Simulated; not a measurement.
# NaPH₂ (triplet): wave-function methods side by side at scale of all distances = 1.000, 6-31G, part 2 of 2

Gaussian basis; 6-31G, core rule «outside noble gas», up to 10 orbitals frozen.

## 10. CASSCF and NEVPT2, 4 electrons in 4 orbitals

in.yaml reads:

```yaml
crystal:
  periodic: [false, false, false]
  atoms:
    - {symbol: P, position_ang: [0.000000, 0.043087, 1.485539]}
    - {symbol: Na, position_ang: [0.000000, -0.013997, -2.203989]}
    - {symbol: H, position_ang: [0.000000, 0.351389, 2.879640]}
    - {symbol: H, position_ang: [0.000000, -1.356203, 1.740145]}
basis:
  gaussian: {orbitals: 6-31G}
magnetization: {spin_polarized: false, initial_magnetization: 2}
correlation: {method: sc_nevpt2, electrons: outside_noble_gas, active_space: {window: {electrons: 4, orbitals: 4}}}
```

Started as:

```sh
$ dft run in.yaml --threads 1 --pin off --events-out ev --progress --plain --max-ram 2393MiB
```

Standard output:

```text
Functional definition: HF
  name "HF"
  cite "Fock, Z. Phys. 61, 126 (1930) doi:10.1007/BF01340294"
  parent pbe
  exchange = exact_x
  correlation = 0
336 factors; integrals over basis functions are off by at most 2.5e-4 eV
mean field evaluation 1: about -13704.5782 eV, gradient 7.1e0 eV
mean field evaluation 2: about -13704.6198 eV, gradient 7.2e0 eV
mean field evaluation 4: about -13705.0041 eV, gradient 3.0e-1 eV
mean field evaluation 8: about -13705.0080 eV, gradient 2.2e-2 eV
mean field -13705.00796885 eV, -503.6497532672 hartree, gradient 3.1e-6 eV, S^2 2.000000; 0 other end points of the search recorded, 0 dependent functions left out
reference -13705.00796885 eV, -503.6497532672 hartree; 15, 13 occupied and 15, 17 virtual orbitals, 336 factors
state -13705.50070114 eV, -503.6678608450 hartree
state -13705.50070114 eV, -503.6678608450 hartree; corrected -13706.48626589 eV, -503.7040796815 hartree
Total energy: -13706.48626589 eV, -503.7040796815 hartree
```

Run time: 0.21 s. Hardware: 1 thread of AMD EPYC 9B45, shared host.

From the report: 18 determinants; active occupations 1.97, 1.00, 1.00, 0.03.

## 11. Full CI

in.yaml, as its differences from that of step 10:

```diff
@@ -10,2 +10,2 @@
 magnetization: {spin_polarized: false, initial_magnetization: 2}
-correlation: {method: sc_nevpt2, electrons: outside_noble_gas, active_space: {window: {electrons: 4, orbitals: 4}}}
+correlation: {method: fci, electrons: outside_noble_gas}
```

Launched as before.

Standard output:

```text
Functional definition: HF
  name "HF"
  cite "Fock, Z. Phys. 61, 126 (1930) doi:10.1007/BF01340294"
  parent pbe
  exchange = exact_x
  correlation = 0
589 factors; integrals over basis functions are off by at most 2.2e-7 eV
mean field evaluation 1: about -13704.6243 eV, gradient 7.2e0 eV
mean field evaluation 2: about -13704.6247 eV, gradient 7.2e0 eV
mean field evaluation 4: about -13705.0070 eV, gradient 3.0e-1 eV
mean field evaluation 8: about -13705.0081 eV, gradient 1.7e-5 eV
mean field -13705.00806485 eV, -503.6497567951 hartree, gradient 2.9e-6 eV, S^2 2.000000; 0 other end points of the search recorded, 0 dependent functions left out
mean field evaluation 16: about -13705.0468 eV, gradient 4.9e-1 eV
10 core orbitals not correlated: weight in the atoms' cores, before any rotation towards them, 1.000 or more for the frozen orbitals, at most 0.000 for the correlated occupied ones
reference -13705.00806485 eV, -503.6497567951 hartree; 5, 3 occupied and 15, 17 virtual orbitals, 589 factors
state -13706.87141493 eV, -503.7182336477 hartree
Total energy: -13706.87141493 eV, -503.7182336477 hartree
```

Run time: 29 s. Hardware: 1 thread of AMD EPYC 9B45, shared host; peak memory 1.1 GiB.

From the report: 11,708,928 determinants, symmetry A''.

## 12. How many determinants matter

Natural occupations of the FCI state about the gap (report; correlated orbitals 1 to 10): 1.981, 1.963, 1.959, 0.997, 0.997, 0.040, 0.031, 0.010, 0.006, 0.005. The count of effectively unpaired electrons, Σ n²(2 − n)², is 2.02; a single determinant of this spin has 2.

## 13. Misses and costs

The yardstick is full CI for this spin, exact in this basis with these frozen cores. Rows without a time come out of other runs: HF, MP2 and CCSD of CCSD(T), CCSDT of CCSDT(Q), CASSCF and MRCISD of the multireference runs. The times of RCCSD(T), UCCSD(T) include forces.

Differences are taken before rounding.

```
       method  energy from the lowest RHF (meV)  from FCI (meV)    time
          RHF                               0.0         +1863.4        
          UHF                             -47.9         +1815.6        
         RMP2                           -1353.6          +509.8        
         UMP2                           -1362.7          +500.8        
         CISD                           -1788.7           +74.7  0.24 s
        RCCSD                           -1839.8           +23.6        
        UCCSD                           -1840.5           +22.9        
     RCCSD(T)                           -1856.7            +6.8  0.51 s
     UCCSD(T)                           -1857.5            +6.0  0.48 s
      BCCD(T)                           -1856.5            +7.0  0.42 s
       RCCSDT                           -1862.1            +1.3        
       UCCSDT                           -1863.1            +0.4        
    RCCSDT(Q)                           -1863.1            +0.3   1.6 s
    UCCSDT(Q)                           -1864.1            -0.6   1.5 s
  CASSCF pair                            -492.7         +1370.7        
  NEVPT2 pair                           -1478.3          +385.1  0.21 s
  MRCISD pair                           -1818.6           +44.9        
MRCISD+Q pair                           -1869.2            -5.8  0.36 s
          FCI                           -1863.4               0    29 s
```

Among the levels timed on like hardware and quicker than the yardstick, those that no quicker one beats, quickest first: NEVPT2 pair (0.21 s, +385.1 meV); CISD (0.24 s, +74.7 meV); MRCISD+Q pair (0.36 s, -5.8 meV); UCCSDT(Q) (1.5 s, -0.6 meV); RCCSDT(Q) (1.6 s, +0.3 meV). Runs this short are mostly start-up, so their order is noise.

## 14. Summary of results

The summary covers parts 1 to 2.

```
                         quantity                                                                                           value
         FCI below the RHF energy                                                                                      -1.8634 eV
                    RMP2 from FCI                                                                                      +509.8 meV
                    UMP2 from FCI                                                                                      +500.8 meV
                   RCCSD from FCI                                                                                       +23.6 meV
                RCCSD(T) from FCI                                                                                        +6.8 meV
                UCCSD(T) from FCI                                                                                        +6.0 meV
               RCCSDT(Q) from FCI                                                                                        +0.3 meV
               UCCSDT(Q) from FCI                                                                                        -0.6 meV
             NEVPT2 pair from FCI                                                                                      +385.1 meV
           MRCISD+Q pair from FCI                                                                                        -5.8 meV
levels within 1 kcal/mol (43 meV)  RCCSD, UCCSD, RCCSD(T), UCCSD(T), BCCD(T), RCCSDT, UCCSDT, RCCSDT(Q), UCCSDT(Q), MRCISD+Q pair
                    T1 diagnostic                                                                                           0.014
   effectively unpaired electrons                                                                                            2.02
```

What this shows: RCCSD(T) misses by +6.8 meV, 0.4 % of the correlation energy. MRCISD+Q pair falls below full CI: the +Q correction isn't variational, and the cores differ from full CI's. One determinant dominates. Of the multireference levels listed MRCISD+Q pair comes nearest in total energy (-5.8 meV), which doesn't show that its space is the better one. These misses are within one basis, not against nature; the frozen cores of restricted and unrestricted runs differ, which can shift their rows.
